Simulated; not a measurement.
# COS+ (doublet): geometry and frequencies at several levels

Aim: geometry and frequencies at several levels, for COS+ (doublet), with the cost of each level. Charge +1. Spin multiplicity 2.

Computed with an electronic-structure code (the levels named in each step, unless a step's input says otherwise).

**What is known from experiment.**

The carbonyl sulfide cation has a central carbon atom bonded to a terminal oxygen and a terminal sulfur, and the geometry measured here is that of the ion bent and distorted by an intense laser field, not its field-free equilibrium. It was obtained by laser-induced electron diffraction, with 96 fs pulses at 3.2 $\mu$m ionizing a supersonic beam of 1% OCS in helium, whose internal temperature was below 90 K [2].

Two retrievals were made. Matching the zero-crossing points of the interference signal to a theoretical signal gives a C–O distance of $1.18 \pm 0.02$ Å, a C–S distance of $1.70 \pm 0.02$ Å and a nonbonded O–S distance of $2.74 \pm 0.03$ Å, from which an O–C–S angle of $144 \pm 5^\circ$ follows [1, 2]. Fitting three Gaussians to the Fourier-derived radial distribution gives $1.06 \pm 0.06$, $1.87 \pm 0.13$ and $2.78 \pm 0.10$ Å for the same distances, and an angle of $142 \pm 22^\circ$ [2].

The source finds the two sets in excellent agreement [2]. That holds well for the O–S distance and the angle, but the C–O distances differ by 0.12 Å, about twice their combined uncertainty, and the C–S distances by 0.17 Å. The Fourier C–O distance is also unusually short, below even the bond length of free CO$^+$, and is doubtful as a benchmark. The zero-crossing set has the smaller uncertainties throughout and is the better one to compare with, although it depends on the theoretical signal used in the matching.

The field is decisive for any comparison: the isolated cation is linear in its electronic ground state, so a field-free optimization should not reproduce the bend.

Sources

[1] "Molecular structure retrieval directly from laboratory-frame photoelectron spectra in laser-induced electron diffraction" (2021, arXiv:2107.00307)
[2] "Molecular structure retrieval directly from laboratory-frame photoelectron spectra in laser-induced electron diffraction" (2021, doi:10.1038/s41467-021-21855-4)

This is context; the session makes no direct comparison.

## Step 1: Starting point

Bond lengths: O1–C2 1.131 Å, C2–S3 1.601 Å. Angles: O1–C2–S3 180.0°.

As a file:

```xyz
3

O     0.0000    0.0000   -1.2880
C     0.0000    0.0000   -0.1568
S     0.0000    0.0000    1.4447
```

## Step 2: A rough first relaxation, PBE-D4/def2-SVP

This run stands in another session on the same molecule. It ended at:

```xyz
3

O     0.0000    0.0000   -1.3115
C     0.0000    0.0000   -0.1617
S     0.0000    0.0000    1.4732
```

## Step 3: Relaxation, PBE0-D4/def2-TZVPP

This run stands in another session on the same molecule. It ended at:

```xyz
3

O     0.0000    0.0000   -1.2925
C     0.0000    0.0000   -0.1659
S     0.0000    0.0000    1.4584
```

## Step 4: Frequencies, PBE0-D4/def2-TZVPP

input.yaml reads:

```yaml
crystal:
  periodic: [false, false, false]
  atoms:
    - { symbol: O, position_ang: [0.0, 0.0, -1.29247253] }
    - { symbol: C, position_ang: [0.0, 0.0, -0.16592088] }
    - { symbol: S, position_ang: [0.0, 0.0, 1.45839341] }
magnetization:
  spin_polarized: true
  initial_magnetization: 1
total_charge: 1
basis:
  gaussian: { orbitals: def2-TZVPP }
hamiltonian:
  xc: pbe0
  dispersion: d4
phonons: {}
```

Launch:

```sh
dft run input.yaml --threads 2 --pin off --max-ram 5120MiB --backend cpu --events-out ev --progress --plain --runs-dir out
```

What it wrote, cut to the lines that bear on the results:

```text
Warning: RAYON_NUM_THREADS=2 ignored (pool sized by the plan → 2); use --threads N
[...]
Functional definition: PBE0
[...]
646 factors; their error is unknown
[...]
mean field -13903.03522899 eV, -510.9271208497 hartree, gradient 4.5e-5 eV, S^2 0.760739; 0 other end points of the search recorded, 0 dependent functions left out
[...]
reference -13903.03524728 eV, -510.9271215219 hartree; 15, 14 occupied and 89, 90 virtual orbitals, 646 factors
[...]
646 factors; their error is unknown
mean field -13903.03522273 eV, -510.9271206197 hartree, gradient 2.6e-6 eV, S^2 0.760739; 0 other end points of the search recorded, 0 dependent functions left out
[...]
reference -13903.03524103 eV, -510.9271212919 hartree; 15, 14 occupied and 89, 90 virtual orbitals, 646 factors
[...]
646 factors; their error is unknown
[...]
mean field -13903.03522273 eV, -510.9271206197 hartree, gradient 2.6e-6 eV, S^2 0.760739; 0 other end points of the search recorded, 0 dependent functions left out
[...]
reference -13903.03524103 eV, -510.9271212919 hartree; 15, 14 occupied and 89, 90 virtual orbitals, 646 factors
[...]
646 factors; their error is unknown
mean field -13903.03522075 eV, -510.9271205467 hartree, gradient 2.6e-6 eV, S^2 0.760739; 0 other end points of the search recorded, 0 dependent functions left out
[...]
reference -13903.03523904 eV, -510.9271212189 hartree; 15, 14 occupied and 89, 90 virtual orbitals, 646 factors
[...]
646 factors; their error is unknown
[...]
646 factors; their error is unknown
mean field -13903.03522503 eV, -510.9271207040 hartree, gradient 1.8e-6 eV, S^2 0.760738; 0 other end points of the search recorded, 0 dependent functions left out
[...]
reference -13903.03524332 eV, -510.9271213762 hartree; 15, 14 occupied and 89, 90 virtual orbitals, 646 factors
[...]
646 factors; their error is unknown
mean field -13903.03522503 eV, -510.9271207040 hartree, gradient 1.8e-6 eV, S^2 0.760738; 0 other end points of the search recorded, 0 dependent functions left out
[...]
reference -13903.03524332 eV, -510.9271213762 hartree; 15, 14 occupied and 89, 90 virtual orbitals, 646 factors
[...]
646 factors; their error is unknown
mean field -13903.03513913 eV, -510.9271175473 hartree, gradient 2.6e-6 eV, S^2 0.760659; 0 other end points of the search recorded, 0 dependent functions left out
[...]
reference -13903.03515743 eV, -510.9271182197 hartree; 15, 14 occupied and 89, 90 virtual orbitals, 646 factors
[...]
646 factors; their error is unknown
[...]
mean field -13903.03512429 eV, -510.9271170020 hartree, gradient 2.6e-6 eV, S^2 0.760819; 0 other end points of the search recorded, 0 dependent functions left out
[...]
reference -13903.03514258 eV, -510.9271176740 hartree; 15, 14 occupied and 89, 90 virtual orbitals, 646 factors
Total energy: -13903.06766873 eV, -510.9283129879 hartree
Atom 0 at     0.000000     0.000000    -1.292473 Å, force    -0.000000    -0.000000     0.000064 eV/Å
Atom 1 at     0.000000     0.000000    -0.165921 Å, force     0.000000     0.000000    -0.000044 eV/Å
Atom 2 at     0.000000     0.000000     1.458393 Å, force    -0.000000    -0.000000    -0.000020 eV/Å
Dipole moment:     0.000000    -0.000000     0.323654 e Å
Vibrations: 415.13 476.45 744.76 2175.46 cm⁻¹, zero-point energy 0.236302 eV
```

Run time: 20 s. Hardware: 2 threads of Arm Neoverse V1, shared host; peak memory 0.17 GiB.

Harmonic frequencies (cm⁻¹; negative: imaginary): 415, 476, 745, 2175.

## Step 5: Relaxation, PBE-D4/def2-TZVPP

input.yaml: that of step 4 with these lines changed.

```diff
@@ -13,4 +13,6 @@
 hamiltonian:
-  xc: pbe0
+  xc: pbe
   dispersion: d4
-phonons: {}
+relax:
+  f_tol: 0.002
+  max_steps: 150
```

Launch:

```sh
dft run input.yaml --threads 2 --pin off --max-ram 5120MiB --backend cpu --events-out ev --progress --plain --runs-dir out
```

What it wrote, cut to the lines that bear on the results:

```text
Warning: RAYON_NUM_THREADS=2 ignored (pool sized by the plan → 2); use --threads N
[...]
Functional definition: PBE
[...]
615 factors; their error is unknown
[...]
mean field -13902.49805272 eV, -510.9073799857 hartree, gradient 7.2e-6 eV, S^2 0.755244; 1 other end points of the search recorded, 0 dependent functions left out
[...]
reference -13902.49807723 eV, -510.9073808865 hartree; 15, 14 occupied and 89, 90 virtual orbitals, 615 factors
relax step   1: F+E_penalty+E_count = -13902.53729083 eV  Δ(F+E_penalty+E_count) = +0.000e0 eV  max|allowed force component| = 2.133e0 eV/Å  Δτ_max = 0.0000 Å  (58 SCF iters, accepted)
[...]
relax step   4: F+E_penalty+E_count = -13902.55708455 eV  Δ(F+E_penalty+E_count) = -1.206e-5 eV  max|allowed force component| = 3.764e-3 eV/Å  Δτ_max = 0.0006 Å  (25 SCF iters, accepted)
[...]
relax step   5: F+E_penalty+E_count = -13902.55708478 eV  Δ(F+E_penalty+E_count) = -2.282e-7 eV  max|allowed force component| = 4.677e-5 eV/Å  Δτ_max = 0.0001 Å  (22 SCF iters, accepted)
615 factors; their error is unknown
[...]
mean field -13902.51793393 eV, -510.9081106067 hartree, gradient 1.8e-5 eV, S^2 0.755636; 2 other end points of the search recorded, 0 dependent functions left out
[...]
reference -13902.51795850 eV, -510.9081115098 hartree; 15, 14 occupied and 89, 90 virtual orbitals, 615 factors
Total energy: -13902.55710935 eV, -510.9095502771 hartree
Atom 0 at     0.000000    -0.000000    -1.305472 Å, force    -0.000000     0.000000    -0.000027 eV/Å
Atom 1 at    -0.000000     0.000000    -0.160042 Å, force     0.000000    -0.000000     0.000047 eV/Å
Atom 2 at     0.000000     0.000000     1.465514 Å, force    -0.000000     0.000000    -0.000019 eV/Å
Dipole moment:    -0.000000     0.000000     0.325862 e Å
```

Run time: 7.5 s. Hardware: 2 threads of Arm Neoverse V1, shared host; peak memory 0.16 GiB.

Relaxation path:

```
step  energy from step 1 (eV)  largest force component (eV/Å)
   1                   0.0000                          2.1329
   2                  -0.0196                          0.1892
   3                  -0.0198                          0.0372
   4                  -0.0198                          0.0038
   5                  -0.0198                          0.0000
```

Step 1 is the start.

Before: Bond lengths: O1–C2 1.127 Å, C2–S3 1.624 Å. Angles: O1–C2–S3 180.0°.

After: Bond lengths: O1–C2 1.145 Å, C2–S3 1.626 Å. Angles: O1–C2–S3 180.0°.

## Step 6: Frequencies, PBE-D4/def2-TZVPP

input.yaml reads:

```yaml
crystal:
  periodic: [false, false, false]
  atoms:
    - { symbol: O, position_ang: [0.0, 0.0, -1.30547199] }
    - { symbol: C, position_ang: [0.0, 0.0, -0.16004154] }
    - { symbol: S, position_ang: [0.0, 0.0, 1.46551352] }
magnetization:
  spin_polarized: true
  initial_magnetization: 1
total_charge: 1
basis:
  gaussian: { orbitals: def2-TZVPP }
hamiltonian:
  xc: pbe
  dispersion: d4
phonons: {}
```

Launch:

```sh
dft run input.yaml --threads 2 --pin off --max-ram 5120MiB --backend cpu --events-out ev --progress --plain --runs-dir out
```

What it wrote, cut to the lines that bear on the results:

```text
Warning: RAYON_NUM_THREADS=2 ignored (pool sized by the plan → 2); use --threads N
[...]
[... 1 set-up line as earlier in the session ...]
[...]
615 factors; their error is unknown
[...]
mean field -13902.51793393 eV, -510.9081106067 hartree, gradient 8.4e-6 eV, S^2 0.755636; 1 other end points of the search recorded, 0 dependent functions left out
[...]
reference -13902.51795850 eV, -510.9081115098 hartree; 15, 14 occupied and 89, 90 virtual orbitals, 615 factors
[...]
615 factors; their error is unknown
[...]
mean field -13902.51792653 eV, -510.9081103348 hartree, gradient 1.1e-6 eV, S^2 0.755636; 0 other end points of the search recorded, 0 dependent functions left out
[...]
reference -13902.51795110 eV, -510.9081112378 hartree; 15, 14 occupied and 89, 90 virtual orbitals, 615 factors
[...]
615 factors; their error is unknown
[...]
mean field -13902.51784894 eV, -510.9081074835 hartree, gradient 3.0e-6 eV, S^2 0.755617; 0 other end points of the search recorded, 0 dependent functions left out
[...]
reference -13902.51787352 eV, -510.9081083869 hartree; 15, 14 occupied and 89, 90 virtual orbitals, 615 factors
[...]
615 factors; their error is unknown
[...]
mean field -13902.51782583 eV, -510.9081066341 hartree, gradient 2.8e-6 eV, S^2 0.755655; 0 other end points of the search recorded, 0 dependent functions left out
[...]
reference -13902.51785039 eV, -510.9081075369 hartree; 15, 14 occupied and 89, 90 virtual orbitals, 615 factors
Total energy: -13902.55710935 eV, -510.9095502771 hartree
Atom 0 at     0.000000     0.000000    -1.305472 Å, force    -0.000000     0.000000    -0.000028 eV/Å
Atom 1 at     0.000000     0.000000    -0.160042 Å, force     0.000000    -0.000000     0.000046 eV/Å
Atom 2 at     0.000000     0.000000     1.465514 Å, force    -0.000000     0.000000    -0.000019 eV/Å
Dipole moment:     0.000000     0.000000     0.325863 e Å
Vibrations: 393.28 454.02 739.20 2041.24 cm⁻¹, zero-point energy 0.224891 eV
```

It took 15 s on 2 threads of Arm Neoverse V1, shared host; peak memory 0.15 GiB.

Harmonic frequencies (cm⁻¹; negative: imaginary): 393, 454, 739, 2041.

## Step 7: Relaxation, r2SCAN-D4/def2-TZVPP

input.yaml reads:

```yaml
crystal:
  periodic: [false, false, false]
  atoms:
    - { symbol: O, position_ang: [0.0, 0.0, -1.29247253] }
    - { symbol: C, position_ang: [0.0, 0.0, -0.16592088] }
    - { symbol: S, position_ang: [0.0, 0.0, 1.45839341] }
magnetization:
  spin_polarized: true
  initial_magnetization: 1
total_charge: 1
basis:
  gaussian: { orbitals: def2-TZVPP }
hamiltonian:
  xc: r2scan
  dispersion: d4
relax:
  f_tol: 0.002
  max_steps: 150
```

Launch:

```sh
dft run input.yaml --threads 2 --pin off --max-ram 5120MiB --backend cpu --events-out ev --progress --plain --runs-dir out
```

What it wrote, cut to the lines that bear on the results:

```text
Warning: RAYON_NUM_THREADS=2 ignored (pool sized by the plan → 2); use --threads N
[...]
Functional definition: r2SCAN
[...]
615 factors; their error is unknown
[...]
mean field -13908.01071840 eV, -511.1099667128 hartree, gradient 2.1e-5 eV, S^2 0.762131; 1 other end points of the search recorded, 0 dependent functions left out
[...]
reference -13908.01072621 eV, -511.1099670001 hartree; 15, 14 occupied and 89, 90 virtual orbitals, 615 factors
relax step   1: F+E_penalty+E_count = -13908.01917612 eV  Δ(F+E_penalty+E_count) = +0.000e0 eV  max|allowed force component| = 1.023e0 eV/Å  Δτ_max = 0.0000 Å  (65 SCF iters, accepted)
[...]
relax step   3: F+E_penalty+E_count = -13908.02321577 eV  Δ(F+E_penalty+E_count) = -3.475e-4 eV  max|allowed force component| = 4.412e-2 eV/Å  Δτ_max = 0.0019 Å  (42 SCF iters, accepted)
[...]
relax step   4: F+E_penalty+E_count = -13908.02324624 eV  Δ(F+E_penalty+E_count) = -3.047e-5 eV  max|allowed force component| = 3.984e-4 eV/Å  Δτ_max = 0.0009 Å  (33 SCF iters, accepted)
615 factors; their error is unknown
[...]
mean field -13908.01478956 eV, -511.1101163253 hartree, gradient 2.2e-5 eV, S^2 0.762822; 2 other end points of the search recorded, 0 dependent functions left out
[...]
reference -13908.01479738 eV, -511.1101166127 hartree; 15, 14 occupied and 89, 90 virtual orbitals, 615 factors
Total energy: -13908.02325406 eV, -511.1104273899 hartree
Atom 0 at     0.000000     0.000000    -1.295847 Å, force     0.000000    -0.000000    -0.000258 eV/Å
Atom 1 at    -0.000000    -0.000000    -0.161022 Å, force    -0.000000     0.000000    -0.000140 eV/Å
Atom 2 at     0.000000     0.000000     1.456870 Å, force     0.000000    -0.000000     0.000398 eV/Å
Dipole moment:    -0.000000     0.000000     0.329219 e Å
```

Wall time 15 s (2 threads of Arm Neoverse V1, shared host); peak memory 0.18 GiB.

Relaxation path:

```csv
step,energy from step 1 (eV),largest force component (eV/Å)
1,0.0000,1.0227
2,-0.0037,0.2156
3,-0.0040,0.0441
4,-0.0041,0.0004
```

Step 1 is the start.

Before: Bond lengths: O1–C2 1.127 Å, C2–S3 1.624 Å. Angles: O1–C2–S3 180.0°.

After: Bond lengths: O1–C2 1.135 Å, C2–S3 1.618 Å. Angles: O1–C2–S3 180.0°.

## Step 8: Frequencies, r2SCAN-D4/def2-TZVPP

input.yaml reads:

```yaml
crystal:
  periodic: [false, false, false]
  atoms:
    - { symbol: O, position_ang: [0.0, 0.0, -1.29584724] }
    - { symbol: C, position_ang: [0.0, 0.0, -0.16102228] }
    - { symbol: S, position_ang: [0.0, 0.0, 1.45686952] }
magnetization:
  spin_polarized: true
  initial_magnetization: 1
total_charge: 1
basis:
  gaussian: { orbitals: def2-TZVPP }
hamiltonian:
  xc: r2scan
  dispersion: d4
phonons: {}
```

Launch:

```sh
dft run input.yaml --threads 2 --pin off --max-ram 5120MiB --backend cpu --events-out ev --progress --plain --runs-dir out
```

What it wrote, cut to the lines that bear on the results:

```text
Warning: RAYON_NUM_THREADS=2 ignored (pool sized by the plan → 2); use --threads N
[...]
[... 1 set-up line as earlier in the session ...]
[...]
615 factors; their error is unknown
[...]
mean field -13908.01478956 eV, -511.1101163253 hartree, gradient 2.3e-5 eV, S^2 0.762822; 1 other end points of the search recorded, 0 dependent functions left out
[...]
reference -13908.01479738 eV, -511.1101166127 hartree; 15, 14 occupied and 89, 90 virtual orbitals, 615 factors
[...]
615 factors; their error is unknown
mean field -13908.01478151 eV, -511.1101160294 hartree, gradient 3.9e-6 eV, S^2 0.762823; 0 other end points of the search recorded, 0 dependent functions left out
[...]
reference -13908.01478933 eV, -511.1101163168 hartree; 15, 14 occupied and 89, 90 virtual orbitals, 615 factors
[...]
615 factors; their error is unknown
[...]
615 factors; their error is unknown
mean field -13908.01469089 eV, -511.1101126993 hartree, gradient 3.9e-6 eV, S^2 0.762757; 0 other end points of the search recorded, 0 dependent functions left out
[...]
reference -13908.01469871 eV, -511.1101129868 hartree; 15, 14 occupied and 89, 90 virtual orbitals, 615 factors
[...]
615 factors; their error is unknown
mean field -13908.01468644 eV, -511.1101125358 hartree, gradient 3.9e-6 eV, S^2 0.762889; 0 other end points of the search recorded, 0 dependent functions left out
[...]
reference -13908.01469426 eV, -511.1101128231 hartree; 15, 14 occupied and 89, 90 virtual orbitals, 615 factors
Total energy: -13908.02325406 eV, -511.1104273899 hartree
Atom 0 at     0.000000     0.000000    -1.295847 Å, force     0.000000    -0.000000    -0.000260 eV/Å
Atom 1 at     0.000000     0.000000    -0.161022 Å, force    -0.000000     0.000000    -0.000137 eV/Å
Atom 2 at     0.000000     0.000000     1.456870 Å, force     0.000000    -0.000000     0.000397 eV/Å
Dipole moment:     0.000000     0.000000     0.329220 e Å
Vibrations: 408.47 472.71 756.22 2105.45 cm⁻¹, zero-point energy 0.232027 eV
```

It took 30 s on 2 threads of Arm Neoverse V1, shared host; peak memory 0.18 GiB.

Harmonic frequencies (cm⁻¹; negative: imaginary): 408, 473, 756, 2105.

## Step 9: Relaxation, B3LYP-D4/def2-TZVPP

input.yaml reads:

```yaml
crystal:
  periodic: [false, false, false]
  atoms:
    - { symbol: O, position_ang: [0.0, 0.0, -1.29247253] }
    - { symbol: C, position_ang: [0.0, 0.0, -0.16592088] }
    - { symbol: S, position_ang: [0.0, 0.0, 1.45839341] }
magnetization:
  spin_polarized: true
  initial_magnetization: 1
total_charge: 1
basis:
  gaussian: { orbitals: def2-TZVPP }
hamiltonian:
  xc: { name: B3LYP }
  dispersion: d4
relax:
  f_tol: 0.002
  max_steps: 150
```

Launch:

```sh
dft run input.yaml --threads 2 --pin off --max-ram 5120MiB --backend cpu --events-out ev --progress --plain --runs-dir out
```

What it wrote, cut to the lines that bear on the results:

```text
Warning: RAYON_NUM_THREADS=2 ignored (pool sized by the plan → 2); use --threads N
[...]
Functional definition: B3LYP
[...]
627 factors; their error is unknown
[...]
mean field -13910.68337378 eV, -511.2081849866 hartree, gradient 1.9e-5 eV, S^2 0.758312; 0 other end points of the search recorded, 0 dependent functions left out
[...]
reference -13910.68354568 eV, -511.2081913037 hartree; 15, 14 occupied and 89, 90 virtual orbitals, 627 factors
relax step   1: F+E_penalty+E_count = -13910.74810000 eV  Δ(F+E_penalty+E_count) = +0.000e0 eV  max|allowed force component| = 3.771e-1 eV/Å  Δτ_max = 0.0000 Å  (35 SCF iters, accepted)
[...]
relax step   3: F+E_penalty+E_count = -13910.74910673 eV  Δ(F+E_penalty+E_count) = -1.167e-4 eV  max|allowed force component| = 5.236e-2 eV/Å  Δτ_max = 0.0013 Å  (38 SCF iters, accepted)
[...]
relax step   4: F+E_penalty+E_count = -13910.74912653 eV  Δ(F+E_penalty+E_count) = -1.980e-5 eV  max|allowed force component| = 1.981e-3 eV/Å  Δτ_max = 0.0006 Å  (27 SCF iters, accepted)
627 factors; their error is unknown
mean field -13910.68446314 eV, -511.2082250197 hartree, gradient 8.2e-5 eV, S^2 0.758341; 1 other end points of the search recorded, 0 dependent functions left out
[...]
reference -13910.68463522 eV, -511.2082313435 hartree; 15, 14 occupied and 89, 90 virtual orbitals, 627 factors
Total energy: -13910.74929861 eV, -511.2106076794 hartree
Atom 0 at     0.000000    -0.000000    -1.296132 Å, force    -0.000000     0.000000     0.001833 eV/Å
Atom 1 at    -0.000000    -0.000000    -0.166788 Å, force    -0.000000    -0.000000    -0.001981 eV/Å
Atom 2 at     0.000000     0.000000     1.462920 Å, force     0.000000     0.000000     0.000148 eV/Å
Dipole moment:     0.000000     0.000000     0.332609 e Å
```

Run time: 7.3 s. Hardware: 2 threads of Arm Neoverse V1, shared host; peak memory 0.18 GiB.

Relaxation path:

```
step  energy from step 1 (eV)  largest force component (eV/Å)
   1                   0.0000                          0.3771
   2                  -0.0009                          0.0888
   3                  -0.0010                          0.0524
   4                  -0.0010                          0.0020
```

Step 1 is the start.

Before: Bond lengths: O1–C2 1.127 Å, C2–S3 1.624 Å. Angles: O1–C2–S3 180.0°.

After: Bond lengths: O1–C2 1.129 Å, C2–S3 1.630 Å. Angles: O1–C2–S3 180.0°.

(Continued in part 2 of 2.)
